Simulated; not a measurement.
# SiPHO (singlet): PBE, r2SCAN, PBE0, B3LYP, r2SCAN0, wB97M-V, B2PLYP, RPA-PBE over vertical spin and charge gaps and displaced geometries, cc-pVDZ, part 2 of 3

Gaussian basis; cc-pVDZ, all electrons in the functionals, frozen cores in the correlation of double hybrids and RPA.

### 12 PBE0, displaced geometry v1

The input, in.yaml:

```yaml
crystal:
  periodic: [false, false, false]
  atoms:
    - {symbol: O, position_ang: [-0.018146, 0.011469, 2.078290]}
    - {symbol: Si, position_ang: [-0.018980, -0.024087, 0.558132]}
    - {symbol: P, position_ang: [0.028984, -0.027379, -1.538099]}
    - {symbol: H, position_ang: [-0.073792, 1.330492, -1.275957]}
basis:
  gaussian: {orbitals: cc-pVDZ}
hamiltonian: {xc: {name: PBE0}}
output: {orbitals: {seedname: orbitals}}
```

Started as:

```console
> dft run in.yaml --threads 1 --pin off --events-out ev --progress --plain --max-ram 2393MiB
```

Log, shortened:

```text
Functional definition: PBE0
  name "PBE0"
  cite "Adamo & Barone, J. Chem. Phys. 110, 6158 (1999) doi:10.1063/1.478522"
  cite "Perdew, Burke & Ernzerhof, Phys. Rev. Lett. 77, 3865 (1996) doi:10.1103/PhysRevLett.77.3865"
  parent pbe
[...]
551 factors; integrals over basis functions are off by at most 1.2e-3 eV
[...]
mean field -19219.59096997 eV, -706.3069406397 hartree, gradient 3.3e-5 eV, S^2 0.000000; 0 other end points of the search recorded, 0 dependent functions left out
reference -19219.59099013 eV, -706.3069413807 hartree; 19, 19 occupied and 36, 36 virtual orbitals, 551 factors
Total energy: -19219.59099013 eV, -706.3069413807 hartree
```

Wall time 6 s (1 thread of Intel Xeon at 2.50GHz, shared host).

From charge 0, singlet: +0.033 eV.

### 13 PBE0, displaced geometry v2

The input, in.yaml:

```yaml
crystal:
  periodic: [false, false, false]
  atoms:
    - {symbol: O, position_ang: [0.096880, 0.030578, 2.046004]}
    - {symbol: Si, position_ang: [-0.067994, 0.019538, 0.548592]}
    - {symbol: P, position_ang: [0.008626, -0.075488, -1.513205]}
    - {symbol: H, position_ang: [0.091735, 1.289929, -1.262652]}
basis:
  gaussian: {orbitals: cc-pVDZ}
hamiltonian: {xc: {name: PBE0}}
output: {forces: true, orbitals: {seedname: orbitals}}
```

The command is unchanged.

Log, shortened:

```text
Functional definition: PBE0
  name "PBE0"
  cite "Adamo & Barone, J. Chem. Phys. 110, 6158 (1999) doi:10.1063/1.478522"
  cite "Perdew, Burke & Ernzerhof, Phys. Rev. Lett. 77, 3865 (1996) doi:10.1103/PhysRevLett.77.3865"
  parent pbe
[...]
550 factors; integrals over basis functions are off by at most 1.2e-3 eV
[...]
Total energy: -19219.55056176 eV, -706.3054556653 hartree
Atom 0 at     0.096880     0.030578     2.046004 Å, force    -0.020160     0.080642     1.884471 eV/Å
Atom 1 at    -0.067994     0.019538     0.548592 Å, force     0.169304    -0.253556    -1.696870 eV/Å
Atom 2 at     0.008626    -0.075488    -1.513205 Å, force    -0.245529    -1.259077    -0.249413 eV/Å
Atom 3 at     0.091735     1.289929    -1.262652 Å, force     0.096385     1.431991     0.061811 eV/Å
Dipole moment:    -0.064690     0.107397    -0.365122 e Å
```

Wall time 5.5 s (1 thread of Intel Xeon at 2.50GHz, shared host).

From charge 0, singlet: +0.074 eV.

### 14 B3LYP, charge 0, singlet

The input, in.yaml:

```yaml
crystal:
  periodic: [false, false, false]
  atoms:
    - {symbol: O, position_ang: [0.000000, 0.022826, 2.051961]}
    - {symbol: Si, position_ang: [0.000000, 0.003412, 0.542956]}
    - {symbol: P, position_ang: [0.000000, -0.059190, -1.510661]}
    - {symbol: H, position_ang: [0.000000, 1.361496, -1.278322]}
basis:
  gaussian: {orbitals: cc-pVDZ}
hamiltonian: {xc: {name: B3LYP}}
```

The command is unchanged.

Log, shortened:

```text
Functional definition: B3LYP
  name "B3LYP"
  cite "Stephens, Devlin, Chabalowski & Frisch, J. Phys. Chem. 98, 11623 (1994) doi:10.1021/j100096a001"
  cite "Becke, Phys. Rev. A 38, 3098 (1988) doi:10.1103/PhysRevA.38.3098"
  cite "Lee, Yang & Parr, Phys. Rev. B 37, 785 (1988) doi:10.1103/PhysRevB.37.785"
  cite "Vosko, Wilk & Nusair, Can. J. Phys. 58, 1200 (1980) doi:10.1139/p80-159"
[...]
551 factors; integrals over basis functions are off by at most 1.2e-3 eV
[...]
mean field -19229.57946336 eV, -706.6740110013 hartree, gradient 6.3e-6 eV, S^2 0.000000; 0 other end points of the search recorded, 0 dependent functions left out
reference -19229.57965641 eV, -706.6740180957 hartree; 19, 19 occupied and 36, 36 virtual orbitals, 551 factors
Total energy: -19229.57965641 eV, -706.6740180957 hartree
```

It took 4.3 s on 1 thread of Intel Xeon at 2.50GHz, shared host.

### 15 B3LYP, charge 1, doublet

Changes to in.yaml since step 14:

```diff
@@ -9,2 +9,4 @@
   gaussian: {orbitals: cc-pVDZ}
+total_charge: 1
+magnetization: {spin_polarized: true, initial_magnetization: 1}
 hamiltonian: {xc: {name: B3LYP}}
```

Same command.

Log, shortened:

```text
Functional definition: B3LYP
  name "B3LYP"
  cite "Stephens, Devlin, Chabalowski & Frisch, J. Phys. Chem. 98, 11623 (1994) doi:10.1021/j100096a001"
  cite "Becke, Phys. Rev. A 38, 3098 (1988) doi:10.1103/PhysRevA.38.3098"
  cite "Lee, Yang & Parr, Phys. Rev. B 37, 785 (1988) doi:10.1103/PhysRevB.37.785"
  cite "Vosko, Wilk & Nusair, Can. J. Phys. 58, 1200 (1980) doi:10.1139/p80-159"
[...]
549 factors; integrals over basis functions are off by at most 1.2e-3 eV
[...]
mean field -19220.22160183 eV, -706.3301159330 hartree, gradient 2.2e-5 eV, S^2 0.757880; 0 other end points of the search recorded, 0 dependent functions left out
reference -19220.22179462 eV, -706.3301230179 hartree; 19, 18 occupied and 36, 37 virtual orbitals, 549 factors
Total energy: -19220.22179462 eV, -706.3301230179 hartree
```

Wall time 6 s (1 thread of Intel Xeon at 2.50GHz, shared host).

From the report: ⟨S²⟩ of the determinant 0.758 (pure doublet: 0.75).

From charge 0, singlet: +9.358 eV.

### 16 B3LYP, displaced geometry v1

The input, in.yaml:

```yaml
crystal:
  periodic: [false, false, false]
  atoms:
    - {symbol: O, position_ang: [-0.018146, 0.011469, 2.078290]}
    - {symbol: Si, position_ang: [-0.018980, -0.024087, 0.558132]}
    - {symbol: P, position_ang: [0.028984, -0.027379, -1.538099]}
    - {symbol: H, position_ang: [-0.073792, 1.330492, -1.275957]}
basis:
  gaussian: {orbitals: cc-pVDZ}
hamiltonian: {xc: {name: B3LYP}}
```

The command is unchanged.

Log, shortened:

```text
Functional definition: B3LYP
  name "B3LYP"
  cite "Stephens, Devlin, Chabalowski & Frisch, J. Phys. Chem. 98, 11623 (1994) doi:10.1021/j100096a001"
  cite "Becke, Phys. Rev. A 38, 3098 (1988) doi:10.1103/PhysRevA.38.3098"
  cite "Lee, Yang & Parr, Phys. Rev. B 37, 785 (1988) doi:10.1103/PhysRevB.37.785"
  cite "Vosko, Wilk & Nusair, Can. J. Phys. 58, 1200 (1980) doi:10.1139/p80-159"
[...]
551 factors; integrals over basis functions are off by at most 1.2e-3 eV
[...]
mean field -19229.56244322 eV, -706.6733855227 hartree, gradient 2.4e-5 eV, S^2 0.000000; 0 other end points of the search recorded, 0 dependent functions left out
reference -19229.56263565 eV, -706.6733925944 hartree; 19, 19 occupied and 36, 36 virtual orbitals, 551 factors
Total energy: -19229.56263565 eV, -706.6733925944 hartree
```

It took 4.5 s on 1 thread of Intel Xeon at 2.50GHz, shared host.

From charge 0, singlet: +0.017 eV.

### 17 B3LYP, displaced geometry v2

The input, in.yaml:

```yaml
crystal:
  periodic: [false, false, false]
  atoms:
    - {symbol: O, position_ang: [0.096880, 0.030578, 2.046004]}
    - {symbol: Si, position_ang: [-0.067994, 0.019538, 0.548592]}
    - {symbol: P, position_ang: [0.008626, -0.075488, -1.513205]}
    - {symbol: H, position_ang: [0.091735, 1.289929, -1.262652]}
basis:
  gaussian: {orbitals: cc-pVDZ}
hamiltonian: {xc: {name: B3LYP}}
```

Same command.

Log, shortened:

```text
Functional definition: B3LYP
  name "B3LYP"
  cite "Stephens, Devlin, Chabalowski & Frisch, J. Phys. Chem. 98, 11623 (1994) doi:10.1021/j100096a001"
  cite "Becke, Phys. Rev. A 38, 3098 (1988) doi:10.1103/PhysRevA.38.3098"
  cite "Lee, Yang & Parr, Phys. Rev. B 37, 785 (1988) doi:10.1103/PhysRevB.37.785"
  cite "Vosko, Wilk & Nusair, Can. J. Phys. 58, 1200 (1980) doi:10.1139/p80-159"
[...]
550 factors; integrals over basis functions are off by at most 1.2e-3 eV
[...]
mean field -19229.50694533 eV, -706.6713460128 hartree, gradient 1.8e-5 eV, S^2 0.000000; 0 other end points of the search recorded, 0 dependent functions left out
reference -19229.50714031 eV, -706.6713531783 hartree; 19, 19 occupied and 36, 36 virtual orbitals, 550 factors
Total energy: -19229.50714031 eV, -706.6713531783 hartree
```

It took 3.9 s on 1 thread of Intel Xeon at 2.50GHz, shared host.

From charge 0, singlet: +0.073 eV.

### 18 r2SCAN0, charge 0, singlet

The input, in.yaml:

```yaml
crystal:
  periodic: [false, false, false]
  atoms:
    - {symbol: O, position_ang: [0.000000, 0.022826, 2.051961]}
    - {symbol: Si, position_ang: [0.000000, 0.003412, 0.542956]}
    - {symbol: P, position_ang: [0.000000, -0.059190, -1.510661]}
    - {symbol: H, position_ang: [0.000000, 1.361496, -1.278322]}
basis:
  gaussian: {orbitals: cc-pVDZ}
hamiltonian: {xc: {name: r2SCAN0}}
```

Launched as before.

Log, shortened:

```text
Functional definition: r2SCAN0
  name "r2SCAN0"
  cite "Bursch, Neugebauer, Ehlert & Grimme, J. Chem. Phys. 156, 134105 (2022) doi:10.1063/5.0086040"
  cite "Furness, Kaplan, Ning, Perdew & Sun, J. Phys. Chem. Lett. 11, 8208 (2020) doi:10.1021/acs.jpclett.0c02405"
  cite "Furness, Kaplan, Ning, Perdew & Sun, J. Phys. Chem. Lett. 11, 9248 (2020) doi:10.1021/acs.jpclett.0c03077"
  parent r2scan
[...]
551 factors; integrals over basis functions are off by at most 1.2e-3 eV
[...]
mean field -19225.53825649 eV, -706.5254993882 hartree, gradient 5.7e-5 eV, S^2 0.000000; 0 other end points of the search recorded, 0 dependent functions left out
reference -19225.53826243 eV, -706.5254996063 hartree; 19, 19 occupied and 36, 36 virtual orbitals, 551 factors
Total energy: -19225.53826243 eV, -706.5254996063 hartree
```

It took 6.5 s on 1 thread of Intel Xeon at 2.50GHz, shared host.

### 19 r2SCAN0, displaced geometry v2

The input, in.yaml:

```yaml
crystal:
  periodic: [false, false, false]
  atoms:
    - {symbol: O, position_ang: [0.096880, 0.030578, 2.046004]}
    - {symbol: Si, position_ang: [-0.067994, 0.019538, 0.548592]}
    - {symbol: P, position_ang: [0.008626, -0.075488, -1.513205]}
    - {symbol: H, position_ang: [0.091735, 1.289929, -1.262652]}
basis:
  gaussian: {orbitals: cc-pVDZ}
hamiltonian: {xc: {name: r2SCAN0}}
```

The command is unchanged.

Log, shortened:

```text
Functional definition: r2SCAN0
  name "r2SCAN0"
  cite "Bursch, Neugebauer, Ehlert & Grimme, J. Chem. Phys. 156, 134105 (2022) doi:10.1063/5.0086040"
  cite "Furness, Kaplan, Ning, Perdew & Sun, J. Phys. Chem. Lett. 11, 8208 (2020) doi:10.1021/acs.jpclett.0c02405"
  cite "Furness, Kaplan, Ning, Perdew & Sun, J. Phys. Chem. Lett. 11, 9248 (2020) doi:10.1021/acs.jpclett.0c03077"
  parent r2scan
[...]
550 factors; integrals over basis functions are off by at most 1.2e-3 eV
[...]
mean field -19225.46989920 eV, -706.5229873041 hartree, gradient 2.6e-5 eV, S^2 0.000000; 0 other end points of the search recorded, 0 dependent functions left out
reference -19225.46990516 eV, -706.5229875231 hartree; 19, 19 occupied and 36, 36 virtual orbitals, 550 factors
Total energy: -19225.46990516 eV, -706.5229875231 hartree
```

Run time: 7.5 s. Hardware: 1 thread of Intel Xeon at 2.50GHz, shared host.

From charge 0, singlet: +0.068 eV.

### 20 wB97M-V, charge 0, singlet

The input, in.yaml:

```yaml
crystal:
  periodic: [false, false, false]
  atoms:
    - {symbol: O, position_ang: [0.000000, 0.022826, 2.051961]}
    - {symbol: Si, position_ang: [0.000000, 0.003412, 0.542956]}
    - {symbol: P, position_ang: [0.000000, -0.059190, -1.510661]}
    - {symbol: H, position_ang: [0.000000, 1.361496, -1.278322]}
basis:
  gaussian: {orbitals: cc-pVDZ}
hamiltonian: {xc: {name: wB97M-V}}
output: {forces: true, orbitals: {seedname: orbitals}}
```

Launched as before.

Log, shortened:

```text
Functional definition: wB97M-V
  name "wB97M-V"
  cite "Mardirossian & Head-Gordon, J. Chem. Phys. 144, 214110 (2016) doi:10.1063/1.4952647"
  cite "Becke, J. Chem. Phys. 107, 8554 (1997) doi:10.1063/1.475007"
  cite "Vydrov & Van Voorhis, J. Chem. Phys. 133, 244103 (2010) doi:10.1063/1.3521275"
  # Of w^i u^j: cxij and so on, Table III.
[...]
  gx(w, u) = 1 - cx + cx01*u + cx10*w
[...]
Total energy: -19227.09915317 eV, -706.5828612830 hartree
Atom 0 at     0.000000     0.022826     2.051961 Å, force     0.000000     0.038931     1.395672 eV/Å
Atom 1 at     0.000000     0.003412     0.542956 Å, force    -0.000000    -0.072580    -0.983941 eV/Å
Atom 2 at     0.000000    -0.059190    -1.510661 Å, force     0.000000    -0.158019    -0.398574 eV/Å
Atom 3 at     0.000000     1.361496    -1.278322 Å, force    -0.000000     0.191669    -0.013157 eV/Å
Dipole moment:     0.000000     0.082684    -0.367669 e Å
```

It took 16 s on 1 thread of Intel Xeon at 2.50GHz, shared host.

### 21 wB97M-V, charge 1, doublet

Changes to in.yaml since step 20:

```diff
@@ -9,3 +9,5 @@
   gaussian: {orbitals: cc-pVDZ}
+total_charge: 1
+magnetization: {spin_polarized: true, initial_magnetization: 1}
 hamiltonian: {xc: {name: wB97M-V}}
-output: {forces: true, orbitals: {seedname: orbitals}}
+output: {orbitals: {seedname: orbitals}}
```

Launched as before.

Log, shortened:

```text
Functional definition: wB97M-V
  name "wB97M-V"
  cite "Mardirossian & Head-Gordon, J. Chem. Phys. 144, 214110 (2016) doi:10.1063/1.4952647"
  cite "Becke, J. Chem. Phys. 107, 8554 (1997) doi:10.1063/1.475007"
  cite "Vydrov & Van Voorhis, J. Chem. Phys. 133, 244103 (2010) doi:10.1063/1.3521275"
  # Of w^i u^j: cxij and so on, Table III.
[...]
  gx(w, u) = 1 - cx + cx01*u + cx10*w
[...]
549 factors; integrals over basis functions are off by at most 1.2e-3 eV
160 factors; integrals over basis functions are off by at most 9.0e-6 eV
[...]
mean field -19217.72168661 eV, -706.2382457433 hartree, gradient 5.5e-5 eV, S^2 0.755871; 0 other end points of the search recorded, 0 dependent functions left out
reference -19217.72171960 eV, -706.2382469556 hartree; 19, 18 occupied and 36, 37 virtual orbitals, 549 factors
Total energy: -19217.72171960 eV, -706.2382469556 hartree
```

It took 18 s on 1 thread of Intel Xeon at 2.50GHz, shared host.

From the report: ⟨S²⟩ of the determinant 0.756 (pure doublet: 0.75).

From charge 0, singlet: +9.377 eV.

### 22 wB97M-V, displaced geometry v1

The input, in.yaml:

```yaml
crystal:
  periodic: [false, false, false]
  atoms:
    - {symbol: O, position_ang: [-0.018146, 0.011469, 2.078290]}
    - {symbol: Si, position_ang: [-0.018980, -0.024087, 0.558132]}
    - {symbol: P, position_ang: [0.028984, -0.027379, -1.538099]}
    - {symbol: H, position_ang: [-0.073792, 1.330492, -1.275957]}
basis:
  gaussian: {orbitals: cc-pVDZ}
hamiltonian: {xc: {name: wB97M-V}}
output: {orbitals: {seedname: orbitals}}
```

The command is unchanged.

Log, shortened:

```text
Functional definition: wB97M-V
  name "wB97M-V"
  cite "Mardirossian & Head-Gordon, J. Chem. Phys. 144, 214110 (2016) doi:10.1063/1.4952647"
  cite "Becke, J. Chem. Phys. 107, 8554 (1997) doi:10.1063/1.475007"
  cite "Vydrov & Van Voorhis, J. Chem. Phys. 133, 244103 (2010) doi:10.1063/1.3521275"
  # Of w^i u^j: cxij and so on, Table III.
[...]
  gx(w, u) = 1 - cx + cx01*u + cx10*w
[...]
551 factors; integrals over basis functions are off by at most 1.2e-3 eV
160 factors; integrals over basis functions are off by at most 1.3e-5 eV
[...]
mean field -19227.06969090 eV, -706.5817785647 hartree, gradient 5.0e-5 eV, S^2 0.000000; 0 other end points of the search recorded, 0 dependent functions left out
reference -19227.06972329 eV, -706.5817797551 hartree; 19, 19 occupied and 36, 36 virtual orbitals, 551 factors
Total energy: -19227.06972329 eV, -706.5817797551 hartree
```

It took 12 s on 1 thread of Intel Xeon at 2.50GHz, shared host.

From charge 0, singlet: +0.029 eV.

[end of part 2 of 3]
